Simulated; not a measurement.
Results of PBEsol-D3(BJ) (PAW) for chalcopyrite ZnSiP₂.

Settings: plane-wave cutoff 520 eV, 10×10×10 k mesh, Fermi–Dirac smearing 0.01 eV, scalar-relativistic PAW data made under PBE.

Computed at the level's own relaxed cell.

Predict the pressure derivative B′ of the bulk modulus, band gap, lattice parameter c and volume per atom.


* **pressure derivative B′ of the bulk modulus**: 4.4
* **band gap**: 1.10 eV (direct)
* **lattice parameter c**: 10.353 Å
* **volume per atom**: 18.21 Å³/atom

Measured, for comparison: band gap 2.1 eV (temperature not stated, not corrected to a static lattice, single crystal, optical, our sources range from 2.07 to 2.30; as tabulated in Martinez et al. (2015), arXiv:1506.05371); lattice parameter c 10.450 Å (293 K, not corrected to a static lattice; as tabulated in Martinez et al. (2015), arXiv:1506.05371). Computed (rounded) less measured: band gap -1.00 eV (-0.97 eV to -1.20 eV over the range), lattice parameter c -0.9 %. A static lattice is as a rule a little smaller and stiffer than an uncorrected measurement, which narrows the difference in the lattice parameter c and would widen misses of the other sign.

Note: the bulk modulus comes from volumes at which shape and atoms were relaxed.

Static lattice: no zero-point or thermal effects.

Cost on a shared machine: around 20 core-minutes (rough).
